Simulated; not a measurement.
AgI (wurtzite, P6_3mc), plane-wave PAW r²SCAN, all energies at zero smearing, with the estimated change up to a 700 eV cutoff added, with one set of potentials and settings (totals compare only within such a set). Cell of 4 atoms (2 Ag, 2 I): -30265.480 eV.

```json
[
 {"element": "Ag", "reference phase": "R-3m, 3 atoms in the cell", "E (eV/atom)": "-7604.0048"},
 {"element": "I", "reference phase": "Cmce, 4 atoms in the cell", "E (eV/atom)": "-7528.1173"}
]
```

Formation energy per atom, worked out: (-30265.480 − 2×(-7604.0048) − 2×(-7528.1173))/4 = -0.309 eV/atom (-30 kJ per mol of atoms), at 0 K, without zero-point energy or fitted corrections.

Measured, for comparison: ΔH_f (eV/atom) -0.32 [room temperature; 298 K; as given in Amanda Wang, Ryan Kingsbury, Matthew McDermott et al., Scientific Reports (2021), doi:10.1038/s41598-021-94550-5] against -0.31. The calculation is for a static lattice.

The cell was relaxed with r²SCAN under the symmetry of its start; of distortions, only those at the zone centre were tested. The run is not spin-polarised. The references are the lowest solids computed at this level, not always the standard phases. Spin–orbit coupling is left out wherever it is not named.

Potentials: the earlier of the program's two PAW sets. The files were generated under PBE; for other functionals the program regenerates the frozen cores, and for LDA and PBEsol the local potential too.
